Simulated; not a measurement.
**Data sheet: WC (DFT)**

WC:
```
CELL_PARAMETERS angstrom
      2.89863     0.00000     0.00000
     -1.44931     2.51029     0.00000
      0.00000     0.00000     2.82747
ATOMIC_POSITIONS crystal
  W  0.00000 0.00000 0.00000
  C  0.66667 0.33333 0.50000
```

Space group P-6m2 (No. 187); conventional cell a = b = 2.8986 Å, c = 2.8275 Å, α = β = 90.00°, γ = 120.00°.

Method: plane-wave PAW PBEsol. The cell and atoms are relaxed at this level. Other levels are named where they apply.

Cell and energy:

Volume per atom: 10.29 Å³
Density: 15.81 g/cm³
Formation energy from the elements (no fitted shifts): -0.24 eV/atom

Electronic structure:

- Electronic character = metallic (no gap)
- Density of states at the Fermi level = 0.15 states/eV per atom (mean over ±0.08 eV)
- Gap with spin–orbit coupling = none (metallic)

Mechanics:

Bulk modulus (Birch–Murnaghan fit): 406 GPa
Pressure derivative B′: 4.3
Elastic constants (relaxed ions, GPa): C11 = 737, C12 = 245, C13 = 187, C33 = 989, C44 = 321
Mechanical stability: stable (all eigenvalues of C positive)
Hill bulk and shear moduli: 409 and 297 GPa
Young's modulus: 717 GPa
Poisson's ratio: 0.21
Debye temperature from the elastic constants: 655 K

Phonons:

- Highest zone-centre frequency: 621 cm⁻¹
- Zone-centre stability: no imaginary mode at Γ

Measured values beside these (the calculation is for a static lattice, so differences also hold thermal and zero-point effects unless the basis says static lattice):

| quantity | measured | PBEsol | basis and source |
|---|---|---|---|
| ΔH_f (eV/atom) | -0.21 | -0.24 | room temperature; 298 K; as given in Amanda Wang, Ryan Kingsbury, Matthew McDermott et al., Scientific Reports (2021), doi:10.1038/s41598-021-94550-5 |

Symmetry was held in the PBEsol relaxation. The run is not spin-polarised. As this level gives no gap, shear constants depend on the k-mesh and smearing (Fermi–Dirac, 0.1 eV here). As this level gives no gap, phonon frequencies hold no LO–TO term and depend on the k-mesh and smearing (Fermi–Dirac, 0.1 eV here). The references are the lowest solids computed at this level, not always the standard phases. Scalar-relativistic: spin–orbit coupling is off unless named, which matters more the heavier the elements.

Potentials: the earlier of the program's two PAW sets. The files were generated under PBE; for other functionals the program regenerates the frozen cores, and for LDA and PBEsol the local potential too.
